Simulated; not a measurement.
Rutile SnO2 was calculated with RPBE (plane waves, PAW).

Settings: plane-wave cutoff 520 eV, 8×8×10 k mesh (along the axes of the cell as run), Fermi–Dirac smearing 0.01 eV, scalar-relativistic PAW data made under PBE.

Shape and atoms are relaxed at each volume.

The direct gap at Γ against volume; x = 100 ln(V/12.880 Å³). One gap is withheld.

```
V (Å³/atom)      x  gap (eV)
-----------  -----  --------
12.365       -4.08     0.929
12.623       -2.02     0.732
12.880        0.00     0.552
13.138        1.98     0.393
13.396        3.93         ?
```

Fit a straight line to the rows shown, give the volume deformation potential and predict the withheld gap.

Means of the 4 rows: x̄ = -1.030, ȳ = 0.6515 eV. Σ(x − x̄)(y − ȳ) = -1.8066 and Σ(x − x̄)² = 20.404, so the slope is -0.0885 eV per unit of x, and dE_g/d ln V = 100 × (-0.0885) eV. At x = 3.93: 0.6515 + (-0.0885) × (3.93 − (-1.030)) = 0.213 eV. The run gives 0.253 eV, 0.040 eV above the line, as the curve bends the same way over all rows.

Measured, for comparison: band gap 3.81 eV (zero-point renormalisation of 215 meV (computed, non-adiabatic AHC, without the lattice-expansion part) added back here to the 1.8 K gap of; inputs from Miglio et al. (2020), arXiv:2011.12765).

Spin–orbit coupling is not included.

Note: the bulk modulus comes from volumes at which shape and atoms were relaxed.
